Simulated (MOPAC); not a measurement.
Input file for MOPAC: PM3 on CH4O (SMILES CO).

```
PM3 1SCF PRECISE CHARGE=0 THREADS=1
CH4O

C      0.31848573 1     0.01426851 1     3.67509353 1
O     -0.83321056 1    -0.05519544 1     2.86385765 1
H      0.97512248 1    -0.85741621 1     3.54899046 1
H     -0.00734807 1     0.03976582 1     4.71588217 1
H      0.91247628 1     0.91883938 1     3.48584597 1
H     -0.54919660 1    -0.07772710 1     1.92982893 1
```

Output:

```
*******************************************************************************
 **                                                                           **
 **                              MOPAC v23.2.5                                **
 **                                                                           **
 *******************************************************************************
 ** MOPAC's Digital Object Identifier: https://doi.org/10.5281/zenodo.6511958 **
 **                                                                           **
 ** Please cite the open-source release paper for use of this MOPAC version:  **
 ** J. E. Moussa and J. J. P. Stewart (2026)                                  **
 ** MOPAC: An open-source semiempirical molecular orbital program             **
 ** J. Open Source Softw., 11(119), 8025, https://doi.org/10.21105/joss.08025 **
 *******************************************************************************

                              PM3 CALCULATION RESULTS

 *******************************************************************************
 *  PM3        - The PM3 Hamiltonian to be used
 *
 *
 *
 *                 CHARGE ON SYSTEM = 0
 *
 *
 *
 *  PRECISE    - TIGHTER CRITERIA TO BE USED
 *  1SCF       - DO 1 SCF AND THEN STOP
 *  THREADS=1  - MULTI-THREADING NOT USED
 *  T=         - A TIME OF 172800.0 SECONDS REQUESTED
 *  DUMP=N     - RESTART FILE WRITTEN EVERY 7200.0 SECONDS REQUESTED
 *******************************************************************************
PM3 1SCF PRECISE CHARGE=0 THREADS=1
 CH4O

   ATOM   CHEMICAL          X               Y               Z
  NUMBER   SYMBOL      (ANGSTROMS)     (ANGSTROMS)     (ANGSTROMS)

     1       C          0.31848573  *   0.01426851  *   3.67509353  *
     2       O         -0.83321056  *  -0.05519544  *   2.86385765  *
     3       H          0.97512248  *  -0.85741621  *   3.54899046  *
     4       H         -0.00734807  *   0.03976582  *   4.71588217  *
     5       H          0.91247628  *   0.91883938  *   3.48584597  *
     6       H         -0.54919660  *  -0.07772710  *   1.92982893  *



          CARTESIAN COORDINATES

    NO.       ATOM           X           Y           Z

     1         C          0.3185      0.0143      3.6751
     2         O         -0.8332     -0.0552      2.8639
     3         H          0.9751     -0.8574      3.5490
     4         H         -0.0073      0.0398      4.7159
     5         H          0.9125      0.9188      3.4858
     6         H         -0.5492     -0.0777      1.9298

  H: (PM3): J. J. P. STEWART, J. COMP. CHEM. 10, 209 (1989).
  C: (PM3): J. J. P. STEWART, J. COMP. CHEM. 10, 209 (1989).
  O: (PM3): J. J. P. STEWART, J. COMP. CHEM. 10, 209 (1989).

           Empirical Formula: C H4 O  =     6 atoms



      MOLECULAR POINT GROUP   :   Cs


      RHF CALCULATION, NO. OF DOUBLY OCCUPIED LEVELS = 7


 -------------------------------------------------------------------------------
 PM3 1SCF PRECISE CHARGE=0 THREADS=1
 CH4O



     1SCF WAS SPECIFIED, SO BFGS WAS NOT USED
     SCF FIELD WAS ACHIEVED


                              PM3 CALCULATION
                                                       MOPAC v23.2.5 Linux




          FINAL HEAT OF FORMATION =        -51.00756 KCAL/MOL =    -213.41562 KJ/MOL


          COSMO AREA              =         66.25 SQUARE ANGSTROMS
          COSMO VOLUME            =         47.64 CUBIC ANGSTROMS

          IONIZATION POTENTIAL    =         11.161088 EV
          HOMO LUMO ENERGIES (EV) =        -11.161  3.375
          NO. OF FILLED LEVELS    =          7
          MOLECULAR WEIGHT        =         32.0420         POINT GROUP:  Cs

          MOLECULAR DIMENSIONS (Angstroms)

            Atom       Atom       Distance
            H     6    H     4     2.84069
            O     2    H     5     1.84829
            H     3    O     2     1.55900


          SCF CALCULATIONS        =          1





   ATOM   CHEMICAL          X               Y               Z
  NUMBER   SYMBOL      (ANGSTROMS)     (ANGSTROMS)     (ANGSTROMS)

     1       C          0.31848573  *   0.01426851  *   3.67509353  *
     2       O         -0.83321056  *  -0.05519544  *   2.86385765  *
     3       H          0.97512248  *  -0.85741621  *   3.54899046  *
     4       H         -0.00734807  *   0.03976582  *   4.71588217  *
     5       H          0.91247628  *   0.91883938  *   3.48584597  *
     6       H         -0.54919660  *  -0.07772710  *   1.92982893  *

                             CARTESIAN COORDINATES

   1    C        0.318485730     0.014268510     3.675093530
   2    O       -0.833210560    -0.055195440     2.863857650
   3    H        0.975122480    -0.857416210     3.548990460
   4    H       -0.007348070     0.039765820     4.715882170
   5    H        0.912476280     0.918839380     3.485845970
   6    H       -0.549196600    -0.077727100     1.929828930


           Empirical Formula: C H4 O  =     6 atoms



      MOLECULAR POINT GROUP   :   Cs


                  EIGENVALUES
 -37.67446 -26.54529 -17.81874 -15.49399 -15.38690 -12.46796 -11.16109   3.37532
   3.79740   4.20263   4.42150   5.53105


              NET ATOMIC CHARGES AND DIPOLE CONTRIBUTIONS

  ATOM NO.   TYPE          CHARGE      No. of ELECS.   s-Pop       p-Pop
    1          C           0.070994        3.9290     1.12418     2.80483
    2          O          -0.309565        6.3096     1.81608     4.49348
    3          H           0.007474        0.9925     0.99253
    4          H           0.040402        0.9596     0.95960
    5          H           0.007465        0.9925     0.99253
    6          H           0.183229        0.8168     0.81677
 DIPOLE           X         Y         Z       TOTAL
 POINT-CHG.     0.930     0.028    -0.139     0.941
 HYBRID         0.480     0.003    -0.392     0.620
 SUM            1.411     0.032    -0.531     1.508


          ATOMIC ORBITAL ELECTRON POPULATIONS

     Atom    s        px        py        pz
    1  C   1.12418   0.88723   0.96902   0.94858
    2  O   1.81608   1.30796   1.97812   1.20740
    3  H   0.99253
    4  H   0.95960
    5  H   0.99253
    6  H   0.81677

 **********************
 *                    *
 * JOB ENDED NORMALLY *
 *                    *
 **********************




 == MOPAC DONE ==
```

The run finished.

Cost: very roughly 0.010 core-seconds.
